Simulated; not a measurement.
# BH3+ (quartet): one geometry, many settings

What do other methods and options give for BH3+ (quartet) at this geometry, and how long do they take?

Method: the settings change from run to run; program: unnamed code, Gaussian basis.

29 further runs of the same task are left out: 6 for a known fault of the program, 9 that didn't finish, 14 set aside as unsound or not needed.

**1. The geometry**

The geometry is a PBE0/def2-TZVP stationary point (not a proven minimum) of the parent state, kept for this charge and spin.

4 atoms, charge 1, spin multiplicity 4.

Atoms are counted from 1 here; the program's logs count them from 0.

Bond lengths: B1–H2 1.281 Å, B1–H3 1.186 Å, B1–H4 1.281 Å. Angles: H2–B1–H3 117.7°, H2–B1–H4 49.8°, H3–B1–H4 117.7°.

**2. CCSDT(Q) on UHF/STO-3G**

Input file in.yaml:

```yaml
crystal:
  periodic: [false, false, false]
  atoms:
    - {symbol: B, position_ang: [-0.114887, 0.000009, 0.089052]}
    - {symbol: H, position_ang: [0.311423, 0.539087, -0.991887]}
    - {symbol: H, position_ang: [0.609492, -0.000048, 1.028622]}
    - {symbol: H, position_ang: [0.311340, -0.539134, -0.991888]}
basis:
  gaussian: {orbitals: STO-3G, point_charges: [{charge: 0.50, position_ang: [5.470, -0.869, -0.361]}]}
total_charge: 1
magnetization: {spin_polarized: true, initial_magnetization: 3}
correlation: {method: ccsdt_q, electrons: outside_noble_gas}
accuracy: high
```

The run is started by

```bash
dft run in.yaml --threads 1 --pin off --events-out ev --progress --plain --max-ram 2393MiB
```

Log:

```text
Functional definition: HF
  name "HF"
  cite "Fock, Z. Phys. 61, 126 (1930) doi:10.1007/BF01340294"
  parent pbe
  exchange = exact_x
  correlation = 0
108 factors; integrals over basis functions are off by at most 3.7e-8 eV
mean field evaluation 1: about -689.9276 eV, gradient 6.9e0 eV
mean field evaluation 2: about -689.9480 eV, gradient 6.8e0 eV
mean field evaluation 4: about -690.8784 eV, gradient 1.4e0 eV
mean field evaluation 8: about -690.9711 eV, gradient 3.7e-2 eV
mean field evaluation 16: about -690.6073 eV, gradient 3.3e0 eV
mean field -690.97113452 eV, -25.3927208365 hartree, gradient 6.7e-9 eV, S^2 3.750183; 0 other end points of the search recorded, 0 dependent functions left out
1 core orbitals not correlated: weight in the atoms' cores, before any rotation towards them, 1.000 or more for the frozen orbitals, at most 0.000 for the correlated occupied ones
reference -690.97113452 eV, -25.3927208365 hartree; 4, 1 occupied and 3, 6 virtual orbitals, 108 factors
second order -0.59016395 eV of doubles, -0.00000000 eV of singles
cycle   1  -0.79479829 eV  change   -2.0e-1 eV  update   4.1e-2
cycle   2  -0.92502632 eV  change   -1.3e-1 eV  update   2.2e-2
cycle   3  -0.95114169 eV  change   -2.6e-2 eV  update   1.1e-2
cycle   4  -0.95776270 eV  change   -6.6e-3 eV  update   3.3e-3
cycle   5  -0.95470179 eV  change    3.1e-3 eV  update   7.8e-4
cycle   6  -0.95578062 eV  change   -1.1e-3 eV  update   2.7e-4
cycle   7  -0.95544025 eV  change    3.4e-4 eV  update   6.1e-5
cycle   8  -0.95553249 eV  change   -9.2e-5 eV  update   1.9e-5
cycle   9  -0.95552135 eV  change    1.1e-5 eV  update   3.8e-6
cycle  10  -0.95552187 eV  change   -5.2e-7 eV  update   1.3e-6
cycle  11  -0.95552089 eV  change    9.8e-7 eV  update   3.3e-7
cycle  12  -0.95552097 eV  change   -7.7e-8 eV  update   9.7e-8
cycle  13  -0.95552090 eV  change    7.0e-8 eV  update   2.6e-8
cycle  14  -0.95552092 eV  change   -2.9e-8 eV  update   1.1e-8
cycle  15  -0.95552091 eV  change    9.6e-9 eV  update   1.6e-8
cycle  16  -0.95552091 eV  change    4.3e-9 eV  update   6.8e-9
cycle  17  -0.95552091 eV  change    1.3e-9 eV  update   1.7e-9
cycle  18  -0.95552091 eV  change   4.7e-10 eV  update  6.0e-10
perturbative correction 0.00000304 eV, 0.0000001116 hartree
Total energy: -691.92665239 eV, -25.4278354706 hartree
```

Wall time 0.36 s (1 thread of Intel Xeon Platinum 8259CL at 2.50GHz, shared host).

From the report: ⟨S²⟩ of the determinant 3.750 (pure quartet: 3.75); correlation -0.9555 eV; T1 0.023; largest double amplitude 0.09.

**3. MRCISD+Q(relaxed)(5,6)/cc-pVDZ**

Input file in.yaml:

```yaml
crystal:
  periodic: [false, false, false]
  atoms:
    - {symbol: B, position_ang: [-0.114887, 0.000009, 0.089052]}
    - {symbol: H, position_ang: [0.311423, 0.539087, -0.991887]}
    - {symbol: H, position_ang: [0.609492, -0.000048, 1.028622]}
    - {symbol: H, position_ang: [0.311340, -0.539134, -0.991888]}
basis:
  gaussian: {orbitals: cc-pVDZ}
total_charge: 1
magnetization: {spin_polarized: false, initial_magnetization: 3}
correlation: {method: fic_mrcisd_q_relaxed, electrons: valence, active_space: {window: {electrons: 5, orbitals: 6}}}
```

The command is unchanged.

Log:

```text
Functional definition: HF
  name "HF"
  cite "Fock, Z. Phys. 61, 126 (1930) doi:10.1007/BF01340294"
  parent pbe
  exchange = exact_x
  correlation = 0
261 factors; integrals over basis functions are off by at most 1.3e-3 eV
mean field evaluation 1: about -700.5141 eV, gradient 1.0e1 eV
mean field evaluation 2: about -700.5154 eV, gradient 1.0e1 eV
mean field evaluation 4: about -701.7705 eV, gradient 1.6e0 eV
mean field evaluation 8: about -701.8584 eV, gradient 9.5e-4 eV
mean field -701.85842090 eV, -25.7928212314 hartree, gradient 1.3e-6 eV, S^2 3.750000; 0 other end points of the search recorded, 0 dependent functions left out
reference -701.85842090 eV, -25.7928212314 hartree; 5, 2 occupied and 24, 27 virtual orbitals, 261 factors
state -702.68272690 eV, -25.8231139181 hartree
contracted CI cycle   1: correlation 0.00000000 eV, 0.0000000000 hartree, residual 8.29e0 eV
contracted CI cycle   2: correlation -1.11625936 eV, -0.0410217748 hartree, residual 1.83e0 eV
contracted CI cycle   3: correlation -1.17708798 eV, -0.0432571855 hartree, residual 6.97e-1 eV
contracted CI cycle   4: correlation -1.18713537 eV, -0.0436264203 hartree, residual 3.23e-1 eV
contracted CI cycle   5: correlation -1.18981488 eV, -0.0437248905 hartree, residual 1.64e-1 eV
contracted CI cycle   6: correlation -1.19043667 eV, -0.0437477407 hartree, residual 7.56e-2 eV
contracted CI cycle   7: correlation -1.19054284 eV, -0.0437516425 hartree, residual 2.88e-2 eV
contracted CI cycle   8: correlation -1.19055635 eV, -0.0437521389 hartree, residual 9.87e-3 eV
contracted CI cycle   9: correlation -1.19055806 eV, -0.0437522015 hartree, residual 3.67e-3 eV
contracted CI cycle  10: correlation -1.19055829 eV, -0.0437522103 hartree, residual 1.39e-3 eV
contracted CI cycle  11: correlation -1.19055833 eV, -0.0437522118 hartree, residual 5.49e-4 eV
state -702.68272690 eV, -25.8231139181 hartree; corrected -703.90374981 eV, -25.8679856826 hartree
Total energy: -703.90374981 eV, -25.8679856826 hartree
```

Run time: 0.93 s. Hardware: 1 thread of Intel Xeon Platinum 8259CL at 2.50GHz, shared host.

From the report: 46 determinants; active occupations 1.97, 1.00, 1.00, 1.00, 0.02, 0.01.

**4. MRCISD+Q(3,8)/6-31G**

Changes to in.yaml since step 3:

```diff
@@ -8,5 +8,5 @@
 basis:
-  gaussian: {orbitals: cc-pVDZ}
+  gaussian: {orbitals: 6-31G}
 total_charge: 1
 magnetization: {spin_polarized: false, initial_magnetization: 3}
-correlation: {method: fic_mrcisd_q_relaxed, electrons: valence, active_space: {window: {electrons: 5, orbitals: 6}}}
+correlation: {method: fic_mrcisd_q, electrons: valence, active_space: {window: {electrons: 3, orbitals: 8}}}
```

Launched as before.

Log:

```text
Functional definition: HF
  name "HF"
  cite "Fock, Z. Phys. 61, 126 (1930) doi:10.1007/BF01340294"
  parent pbe
  exchange = exact_x
  correlation = 0
222 factors; integrals over basis functions are off by at most 4.9e-4 eV
mean field evaluation 1: about -699.7646 eV, gradient 1.0e1 eV
mean field evaluation 2: about -699.7700 eV, gradient 1.0e1 eV
mean field evaluation 4: about -700.9589 eV, gradient 1.5e0 eV
mean field evaluation 8: about -701.0336 eV, gradient 4.0e-4 eV
mean field -701.03359338 eV, -25.7625093792 hartree, gradient 1.2e-6 eV, S^2 3.750000; 0 other end points of the search recorded, 0 dependent functions left out
reference -701.03359338 eV, -25.7625093792 hartree; 5, 2 occupied and 10, 13 virtual orbitals, 222 factors
state -701.18688453 eV, -25.7681427248 hartree
contracted CI cycle   1: correlation 0.00000000 eV, 0.0000000000 hartree, residual 7.24e0 eV
contracted CI cycle   2: correlation -1.06565991 eV, -0.0391622793 hartree, residual 1.67e0 eV
contracted CI cycle   3: correlation -1.13724113 eV, -0.0417928407 hartree, residual 6.36e-1 eV
contracted CI cycle   4: correlation -1.14740785 eV, -0.0421664608 hartree, residual 2.62e-1 eV
contracted CI cycle   5: correlation -1.14996128 eV, -0.0422602976 hartree, residual 1.41e-1 eV
contracted CI cycle   6: correlation -1.15045942 eV, -0.0422786040 hartree, residual 4.69e-2 eV
contracted CI cycle   7: correlation -1.15050063 eV, -0.0422801182 hartree, residual 1.17e-2 eV
contracted CI cycle   8: correlation -1.15050340 eV, -0.0422802201 hartree, residual 3.30e-3 eV
contracted CI cycle   9: correlation -1.15050363 eV, -0.0422802285 hartree, residual 1.01e-3 eV
state -701.18688453 eV, -25.7681427248 hartree; corrected -702.38076413 eV, -25.8120169910 hartree
Total energy: -702.38076413 eV, -25.8120169910 hartree
```

Wall time 1.6 s (1 thread of Intel Xeon Platinum 8259CL at 2.50GHz, shared host).

From the report: 31 determinants; active occupations 1.00, 1.00, 1.00, 0.00, 0.00, 0.00, 0.00, 0.00.

**5. NEVPT4(SD)(3,7)/def2-mTZVP**

Changes to in.yaml since step 4:

```diff
@@ -8,5 +8,5 @@
 basis:
-  gaussian: {orbitals: 6-31G}
+  gaussian: {orbitals: def2-mTZVP}
 total_charge: 1
 magnetization: {spin_polarized: false, initial_magnetization: 3}
-correlation: {method: fic_mrcisd_q, electrons: valence, active_space: {window: {electrons: 3, orbitals: 8}}}
+correlation: {method: fic_nevpt4_sd, electrons: all, active_space: {window: {electrons: 3, orbitals: 7}, states: [{multiplicity: 4, weights: [1, 0.5, 1, 0.5]}]}}
```

The command is unchanged.

Log:

```text
Functional definition: HF
  name "HF"
  cite "Fock, Z. Phys. 61, 126 (1930) doi:10.1007/BF01340294"
  parent pbe
  exchange = exact_x
  correlation = 0
492 factors; integrals over basis functions are off by at most 2.0e-7 eV
mean field evaluation 1: about -700.1797 eV, gradient 1.1e1 eV
mean field evaluation 2: about -700.1896 eV, gradient 1.1e1 eV
mean field evaluation 4: about -701.5385 eV, gradient 1.7e0 eV
mean field evaluation 8: about -701.6350 eV, gradient 1.1e-3 eV
mean field -701.63495175 eV, -25.7846088916 hartree, gradient 3.4e-6 eV, S^2 3.750000; 0 other end points of the search recorded, 0 dependent functions left out
reference -701.63495175 eV, -25.7846088916 hartree; 5, 2 occupied and 23, 26 virtual orbitals, 492 factors
state -701.56741708 eV, -25.7821270384 hartree
state -693.44899430 eV, -25.4837805039 hartree
state -693.42293164 eV, -25.4828227190 hartree
state -692.97371883 eV, -25.4663144527 hartree
state -701.56741708 eV, -25.7821270384 hartree; corrected -703.77512751 eV, -25.8632588999 hartree
state -693.44899430 eV, -25.4837805039 hartree; corrected -695.79831484 eV, -25.5701164412 hartree
state -693.42293164 eV, -25.4828227190 hartree; corrected -695.78214954 eV, -25.5695223775 hartree
state -692.97371883 eV, -25.4663144527 hartree; corrected -695.37467560 eV, -25.5545479865 hartree
Total energy: -698.38125742 eV, -25.6650378304 hartree
```

It took 6 s on 1 thread of Intel Xeon Platinum 8259CL at 2.50GHz, shared host.

From the report: 35 determinants; active occupations (of the averaged states) 1.00, 0.80, 0.53, 0.47, 0.19, 0.00, 0.00.

**6. CCSD(T)/def2-TZVP**

Input file in.yaml:

```yaml
crystal:
  periodic: [false, false, false]
  atoms:
    - {symbol: B, position_ang: [-0.114887, 0.000009, 0.089052]}
    - {symbol: H, position_ang: [0.311423, 0.539087, -0.991887]}
    - {symbol: H, position_ang: [0.609492, -0.000048, 1.028622]}
    - {symbol: H, position_ang: [0.311340, -0.539134, -0.991888]}
basis:
  gaussian: {orbitals: def2-TZVP}
total_charge: 1
magnetization: {spin_polarized: true, initial_magnetization: 3}
hamiltonian: {xc: {name: B3LYP}}
correlation: {method: ccsd_t, electrons: outside_noble_gas}
accuracy: high
scf: {lower_state_search: full}
```

Launched as before.

Log:

```text
Functional definition: B3LYP
  name "B3LYP"
  cite "Stephens, Devlin, Chabalowski & Frisch, J. Phys. Chem. 98, 11623 (1994) doi:10.1021/j100096a001"
  cite "Becke, Phys. Rev. A 38, 3098 (1988) doi:10.1103/PhysRevA.38.3098"
  cite "Lee, Yang & Parr, Phys. Rev. B 37, 785 (1988) doi:10.1103/PhysRevB.37.785"
  cite "Vosko, Wilk & Nusair, Can. J. Phys. 58, 1200 (1980) doi:10.1139/p80-159"
  parameter a0 = 0.2
  parameter ax = 0.72
  parameter ac = 0.81
  exchange = (1 - a0 - ax)*slater_x + ax*b88_x + a0*exact_x
  correlation = (1 - ac)*vwn_rpa_c + ac*lyp_c
843 factors; integrals over basis functions are off by at most 3.3e-9 eV
mean field evaluation 1: about -705.3511 eV, gradient 1.4e1 eV
mean field evaluation 2: about -705.3502 eV, gradient 1.4e1 eV
mean field evaluation 4: about -706.6193 eV, gradient 4.7e-1 eV
mean field evaluation 8: about -706.6243 eV, gradient 4.5e-2 eV
mean field evaluation 16: about -706.6243 eV, gradient 1.1e-6 eV
mean field evaluation 32: about -706.6243 eV, gradient 9.5e-3 eV
mean field evaluation 64: about -706.4775 eV, gradient 4.1e0 eV
mean field evaluation 96: about -706.6243 eV, gradient 7.1e-7 eV
mean field -706.62431143 eV, -25.9679644779 hartree, gradient 3.5e-8 eV, S^2 3.751134; 4 other end points of the search recorded, 0 dependent functions left out
1 core orbitals not correlated: weight in the atoms' cores, before any rotation towards them, 1.000 or more for the frozen orbitals, at most 0.000 for the correlated occupied ones
reference -701.89108625 eV, -25.7940216608 hartree; 4, 1 occupied and 44, 47 virtual orbitals, 843 factors
second order -1.89725218 eV of doubles, -0.12259862 eV of singles
cycle   1  -2.29994998 eV  change   -2.8e-1 eV  update   3.8e-2
cycle   2  -2.40050729 eV  change   -1.0e-1 eV  update   1.4e-2
cycle   3  -2.40507948 eV  change   -4.6e-3 eV  update   3.9e-3
cycle   4  -2.40541346 eV  change   -3.3e-4 eV  update   1.5e-3
cycle   5  -2.40516449 eV  change    2.5e-4 eV  update   6.2e-4
cycle   6  -2.40518373 eV  change   -1.9e-5 eV  update   2.9e-4
cycle   7  -2.40522684 eV  change   -4.3e-5 eV  update   1.2e-4
cycle   8  -2.40521280 eV  change    1.4e-5 eV  update   3.6e-5
cycle   9  -2.40521009 eV  change    2.7e-6 eV  update   9.8e-6
cycle  10  -2.40521243 eV  change   -2.3e-6 eV  update   2.9e-6
cycle  11  -2.40521196 eV  change    4.7e-7 eV  update   9.1e-7
cycle  12  -2.40521182 eV  change    1.3e-7 eV  update   2.6e-7
cycle  13  -2.40521184 eV  change   -1.8e-8 eV  update   9.4e-8
cycle  14  -2.40521188 eV  change   -3.4e-8 eV  update   3.5e-8
cycle  15  -2.40521189 eV  change   -1.8e-8 eV  update   1.5e-8
cycle  16  -2.40521189 eV  change    6.4e-9 eV  update   1.0e-8
cycle  17  -2.40521194 eV  change   -4.8e-8 eV  update   5.8e-8
cycle  18  -2.40521195 eV  change   -1.9e-8 eV  update   2.1e-8
cycle  19  -2.40521196 eV  change   -4.9e-9 eV  update   7.1e-9
cycle  20  -2.40521196 eV  change   5.5e-10 eV  update   2.4e-9
cycle  21  -2.40521196 eV  change   8.7e-12 eV  update  6.2e-10
perturbative correction -0.06248110 eV, -0.0022961382 hartree
Total energy: -704.35877931 eV, -25.8847077082 hartree
```

Wall time 7 s (1 thread of Intel Xeon Platinum 8259CL at 2.50GHz, shared host).

From the report: ⟨S²⟩ of the determinant 3.751 (pure quartet: 3.75); correlation -2.4677 eV; T1 0.020; largest double amplitude 0.06. The orbitals are Kohn-Sham ones, so correlation energy and T1 don't compare with those on Hartree-Fock orbitals.

**7. The runs in one table**

```csv
level,correlated,functions,energy (eV),time
CCSDT(Q) on UHF/STO-3G (beside a point charge),outside noble gas,8,-691.9267,0.36 s
"MRCISD+Q(relaxed)(5,6)/cc-pVDZ",valence,29,-703.9037,0.93 s
"MRCISD+Q(3,8)/6-31G",valence,15,-702.3808,1.6 s
"NEVPT4(SD)(3,7)/def2-mTZVP (mean of several states)",all,28,-698.3813,6 s
CCSD(T)/def2-TZVP (on B3LYP orbitals),outside noble gas,49,-704.3588,7 s
```

**8. Outcome**

| quantity | value |
| --- | --- |
| runs | 5 |
| quickest | CCSDT(Q) on UHF/STO-3G (beside a point charge), 0.36 s |
| slowest | CCSD(T)/def2-TZVP (on B3LYP orbitals), 7 s |

Total energies in different bases, with other cores or another treatment of relativity can't be set against each other. CCSD(T)/def2-TZVP (on B3LYP orbitals) took 19 times as long as CCSDT(Q) on UHF/STO-3G (beside a point charge); the jobs differ in more than the method.
